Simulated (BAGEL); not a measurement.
# C3H6Cl2 (2,2-dichloropropane) at B3LYP/6-31G(d) (density fitting with cc-pvqz-jkfit, spherical functions)

Aim: the energy change on altering one bond length of C3H6Cl2 (2,2-dichloropropane) at B3LYP/6-31G* (density fitting with cc-pvqz-jkfit, spherical functions), from 2 runs. 

The results are computed with BAGEL 1.2.2.

**The experiment to reproduce.**

NIST CCCBDB quotes, for the gas: dipole moment 2.27 D.

How close the calculation comes is told below.

## Step 1: The system as given

The species is C3H6Cl2 (11 atoms), meant as a singlet with charge 0. As SMILES, `CC(C)(Cl)Cl`. The shape is that of a PBE0-D4/def2-TZVP optimisation.

Bond lengths: C1–C2 1.510 Å, C2–C3 1.510 Å, C2–Cl4 1.794 Å, C2–Cl5 1.794 Å, C1–H6 1.092 Å, C1–H7 1.092 Å, C1–H8 1.089 Å, C3–H9 1.092 Å, C3–H10 1.089 Å, C3–H11 1.092 Å. Some angles: C1–C2–C3 113.5°, C1–C2–Cl4 108.8°, C1–C2–Cl5 108.7°, C3–C2–Cl4 108.8°, C3–C2–Cl5 108.7°, Cl4–C2–Cl5 108.2°, C2–C1–H6 109.5°, C2–C1–H7 109.4°, C2–C1–H8 110.7°, C2–C3–H9 109.5°.

## Step 2: A single-point energy at B3LYP/6-31G(d) (density fitting with cc-pvqz-jkfit, spherical functions)

calc.json

```json
{ "bagel": [

{
  "title": "molecule",
  "basis": "6-31gs.json",
  "df_basis": "cc-pvqz-jkfit",
  "angstrom": true,
  "geometry": [
    { "atom": "C", "xyz": [   -1.204520,   -0.035950,    0.484710 ] },
    { "atom": "C", "xyz": [   -0.059920,    0.246140,   -0.458770 ] },
    { "atom": "C", "xyz": [    1.273910,   -0.249140,    0.046600 ] },
    { "atom": "Cl", "xyz": [   -0.405940,   -0.536490,   -2.035410 ] },
    { "atom": "Cl", "xyz": [    0.045520,    2.017200,   -0.724120 ] },
    { "atom": "H", "xyz": [   -1.013840,    0.450450,    1.443220 ] },
    { "atom": "H", "xyz": [   -1.290230,   -1.113030,    0.640430 ] },
    { "atom": "H", "xyz": [   -2.141880,    0.339210,    0.076780 ] },
    { "atom": "H", "xyz": [    1.504280,    0.233890,    0.998070 ] },
    { "atom": "H", "xyz": [    2.064790,   -0.022680,   -0.666860 ] },
    { "atom": "H", "xyz": [    1.227840,   -1.329620,    0.195360 ] }
  ]
},
{ "title": "ks", "xc_func": "b3lyp" },
{ "title": "print", "file": "orbitals.molden", "orbitals": true }

]}
```

The basis set 6-31G* is read from a file made from the Basis Set Exchange's data (not shown).

Run with:

```
$ BAGEL_NUM_THREADS=1 BAGEL calc.json > calc.out
```

What it wrote:

```text
* using 1 threads per process

  ===============================================================
  ===============================================================

  *** Geometry ***

  { "atom" : "C", "xyz" : [     -2.276213,     -0.067936,      0.915969 ] },
  { "atom" : "C", "xyz" : [     -0.113232,      0.465137,     -0.866950 ] },
  { "atom" : "C", "xyz" : [      2.407341,     -0.470806,      0.088061 ] },
  { "atom" : "Cl", "xyz" : [     -0.767115,     -1.013819,     -3.846367 ] },
  { "atom" : "Cl", "xyz" : [      0.086020,      3.811956,     -1.368388 ] },
  { "atom" : "H", "xyz" : [     -1.915880,      0.851227,      2.727291 ] },
  { "atom" : "H", "xyz" : [     -2.438181,     -2.103322,      1.210237 ] },
  { "atom" : "H", "xyz" : [     -4.047567,      0.641014,      0.145093 ] },
  { "atom" : "H", "xyz" : [      2.842677,      0.441988,      1.886079 ] },
  { "atom" : "H", "xyz" : [      3.901888,     -0.042859,     -1.260183 ] },
  { "atom" : "H", "xyz" : [      2.320281,     -2.512618,      0.369177 ] },

  Number of auxiliary basis functions:      920

  Since a DF basis is specified, we compute 2- and 3-index integrals:
    o Being stored without compression. Storage requirement is 0.060 GB

  Number of basis functions:       90
  Number of electrons      :       58

    * METHOD: MOLECULE                             1.79

  *** Kohn-Sham DFT ***

    * Removing 23994 points whose weight is below 1.00e-10
    * Grid points: 139972

  === Nuclear Repulsion ===
   296.6812934908

       - DIIS with orbital gradients will be used.

  === KS iteration (b3lyp / 6-31gs.json) ===
      0       -980.45418168          0.12950941           1.09
      1       -971.29949712          0.15699947           1.14
      2       -971.88960088          0.13127227           1.12
      3      -1013.15383568          0.13056998           1.06
      4      -1036.73998923          0.04636062           0.94
      5      -1038.10193894          0.01853127           1.05
      6      -1038.30870316          0.00501466           1.01
      7      -1038.32132223          0.00225831           0.99
      8      -1038.32428549          0.00064565           0.94
      9      -1038.32449501          0.00015468           1.11
     10      -1038.32452551          0.00002090           1.12
     11      -1038.32452633          0.00000173           1.08
     12      -1038.32452634          0.00000042           0.99
     13      -1038.32452634          0.00000013           1.12
     14      -1038.32452634          0.00000006           1.11
     15      -1038.32452634          0.00000002           1.19
     16      -1038.32452634          0.00000001           1.09
     17      -1038.32452634          0.00000000           1.02
    * SCF iteration converged.

    * Permanent dipole moment:
           (   -0.107181,     0.440466,    -0.820657) a.u.

    * METHOD: KS                                  20.67

    * METHOD: PRINT                                0.03

  ===============================================================
```

Wall time 23 s (1 thread of Intel Xeon Platinum 8259CL at 2.50GHz (Skylake/Cascade Lake), shared host); peak memory 0.65 GiB.

## Step 3: The distorted shape

dft.json

```json
{ "bagel" : [

{
  "title" : "molecule",
  "basis" : "6-31gs.json",
  "df_basis" : "cc-pvqz-jkfit",
  "angstrom" : true,
  "geometry" : [
    { "atom" : "C", "xyz" : [      -0.735852,      -0.223525,       0.688670 ] },
    { "atom" : "C", "xyz" : [       0.408748,       0.058565,      -0.254810 ] },
    { "atom" : "C", "xyz" : [       1.742578,      -0.436715,       0.250560 ] },
    { "atom" : "Cl", "xyz" : [       0.062728,      -0.724065,      -1.831450 ] },
    { "atom" : "Cl", "xyz" : [       0.514188,       1.829625,      -0.520160 ] },
    { "atom" : "H", "xyz" : [      -0.545172,       0.262875,       1.647180 ] },
    { "atom" : "H", "xyz" : [      -0.821562,      -1.300605,       0.844390 ] },
    { "atom" : "H", "xyz" : [      -2.141880,       0.339210,       0.076780 ] },
    { "atom" : "H", "xyz" : [       1.972948,       0.046315,       1.202030 ] },
    { "atom" : "H", "xyz" : [       2.533458,      -0.210255,      -0.462900 ] },
    { "atom" : "H", "xyz" : [       1.696508,      -1.517195,       0.399320 ] }
  ]
},

{
  "title" : "ks",
  "xc_func" : "b3lyp"
},

{
  "title" : "print",
  "file" : "orbitals.molden",
  "orbitals" : true
}

]}
```

The basis set 6-31G* is read from a file made from the Basis Set Exchange's data (not shown).

Run with:

```
$ BAGEL_NUM_THREADS=1 BAGEL dft.json > dft.out
```

What it wrote:

```text
* using 1 threads per process

  ===============================================================
  ===============================================================

  *** Geometry ***

  { "atom" : "C", "xyz" : [     -1.390559,     -0.422401,      1.301398 ] },
  { "atom" : "C", "xyz" : [      0.772422,      0.110672,     -0.481521 ] },
  { "atom" : "C", "xyz" : [      3.292995,     -0.825272,      0.473490 ] },
  { "atom" : "Cl", "xyz" : [      0.118539,     -1.368285,     -3.460939 ] },
  { "atom" : "Cl", "xyz" : [      0.971674,      3.457490,     -0.982960 ] },
  { "atom" : "H", "xyz" : [     -1.030226,      0.496762,      3.112719 ] },
  { "atom" : "H", "xyz" : [     -1.552527,     -2.457787,      1.595666 ] },
  { "atom" : "H", "xyz" : [     -4.047567,      0.641014,      0.145093 ] },
  { "atom" : "H", "xyz" : [      3.728331,      0.087523,      2.271507 ] },
  { "atom" : "H", "xyz" : [      4.787542,     -0.397324,     -0.874754 ] },
  { "atom" : "H", "xyz" : [      3.205935,     -2.867083,      0.754605 ] },

  Number of auxiliary basis functions:      920

  Since a DF basis is specified, we compute 2- and 3-index integrals:
    o Being stored without compression. Storage requirement is 0.060 GB

  Number of basis functions:       90
  Number of electrons      :       58

    * METHOD: MOLECULE                             1.99

  *** Kohn-Sham DFT ***

    * Removing 23447 points whose weight is below 1.00e-10
    * Grid points: 140519

  === Nuclear Repulsion ===
   294.7063737007

       - DIIS with orbital gradients will be used.

  === KS iteration (b3lyp / 6-31gs.json) ===
      0       -980.96246980          0.12866359           1.02
      1       -970.80669276          0.15521707           0.95
      2       -972.57001320          0.12992796           0.94
      3      -1012.99685558          0.13238021           0.94
      4      -1036.26922747          0.04927975           0.95
      5      -1037.87458708          0.02291266           1.01
      6      -1038.20879561          0.00773850           1.15
      7      -1038.24208135          0.00343897           1.13
      8      -1038.24860739          0.00055941           1.31
      9      -1038.24877609          0.00021934           1.29
     10      -1038.24881786          0.00003923           1.13
     11      -1038.24881872          0.00001236           1.20
     12      -1038.24881880          0.00000665           1.09
     13      -1038.24881883          0.00000210           0.98
     14      -1038.24881883          0.00000082           1.05
     15      -1038.24881883          0.00000034           1.17
     16      -1038.24881883          0.00000003           1.18
     17      -1038.24881883          0.00000001           1.16
    * SCF iteration converged.

    * Permanent dipole moment:
           (   -0.272748,     0.480288,    -0.841216) a.u.

    * METHOD: KS                                  21.12

    * METHOD: PRINT                                0.03

  ===============================================================
```

Run time: 23 s. Hardware: 1 thread of Intel Xeon Platinum 8259CL at 2.50GHz (Skylake/Cascade Lake), shared host; peak memory 0.65 GiB.

## Step 4: Results

At B3LYP/6-31G* (density fitting with cc-pvqz-jkfit, spherical functions):

| quantity | value |
| --- | --- |
| first shape: total energy | -1038.32453 Eh |
| first shape: dipole moment | 2.38 D |
| first shape: HOMO energy | -8.05 eV |
| first shape: LUMO energy | 0.02 eV |
| first shape: HOMO–LUMO gap | 8.08 eV |
| distorted shape: total energy | -1038.24882 Eh |
| distorted shape: dipole moment | 2.56 D |
| distorted shape: HOMO energy | -8.06 eV |
| distorted shape: LUMO energy | -0.76 eV |
| distorted shape: HOMO–LUMO gap | 7.30 eV |
| energy change with the C1–H8 bond stretched from 1.089 to 1.633 Å | 2.060 eV |

**Reading.** With the C1–H8 bond stretched from 1.089 to 1.633 Å the energy rises by 2.06 eV (48 kcal/mol). The first shape isn't relaxed at this level, so the change isn't measured from a minimum. Experiment gives 2.27 D for the dipole moment (NIST CCCBDB), so the computed value is 0.11 D (5 %) too high.
